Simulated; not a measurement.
With PBE (plane waves, PAW), Si2N2O in the orthorhombic phase (Cmc2_1; Si on 8b, N on 8b, O on 4a) relaxes to a = 8.963 Å, b = 5.548 Å, c = 4.897 Å. Si has 4 nearest neighbours from 1.64 Å (tetrahedral); N has 3 nearest neighbours from 1.73 Å (trigonal planar); O has 2 nearest neighbours from 1.64 Å (bent). Against the elements it lies at -1.60 eV/atom, with no fitted shifts.

The Kohn–Sham gap is 4.91 eV (direct). The valence maximum lies at Γ and the conduction minimum at Γ.

Measured, for comparison: gap (eV) 5.40 [optical gap; temperature not stated; as given in arXiv:2009.06932] against 4.91; ΔH_f (eV/atom) -1.96 [room temperature; 298 K; as given in McBride, Gordon, Reno, NASA TM-4513 (1993)] against -1.60. The calculation is for a static lattice.

The first step of the workflow began from a Materials Project structure, measured or hypothetical; the Crystallography Open Database files this formula in space group No. 36, but the cells were not matched. Its standing as an ambient phase is unchecked. Symmetry was held in the PBE relaxation; whether a distortion lowers the energy is not shown. The references are the lowest solids computed at this level, not always the standard phases (solids in place of the gases).

Potentials: the later of the program's two PAW sets.
